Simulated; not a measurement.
TiN (rock salt, Fm-3m), DFT-PBE with PAW potentials, all energies at zero smearing, with the estimated change up to a 700 eV cutoff added, with one set of potentials and settings (totals compare only within such a set). Cell of 2 atoms (1 N, 1 Ti): -2887.116 eV.

```
element              reference phase  E (eV/atom)
-------  ---------------------------  -----------
N          Pa-3, 8 atoms in the cell    -384.0325
Ti       P6/mmm, 3 atoms in the cell   -2499.6739
```

Formation energy per atom, worked out: (-2887.116 − 1×(-384.0325) − 1×(-2499.6739))/2 = -1.705 eV/atom (-164 kJ per mol of atoms), at 0 K, without zero-point energy or fitted corrections.

Measured, for comparison: ΔH_f (eV/atom) -1.75 [room temperature; 298 K; sources disagree; as given in Rico Friedrich, Stefano Curtarolo, The Journal of Chemical Physics (2024), arXiv:2310.18187] against -1.70. The calculation is for a static lattice.

Symmetry was held in the PBE relaxation. The run is not spin-polarised. The references are the lowest solids computed at this level, not always the standard phases (solids in place of the gases).

Potentials: the later of the program's two PAW sets.
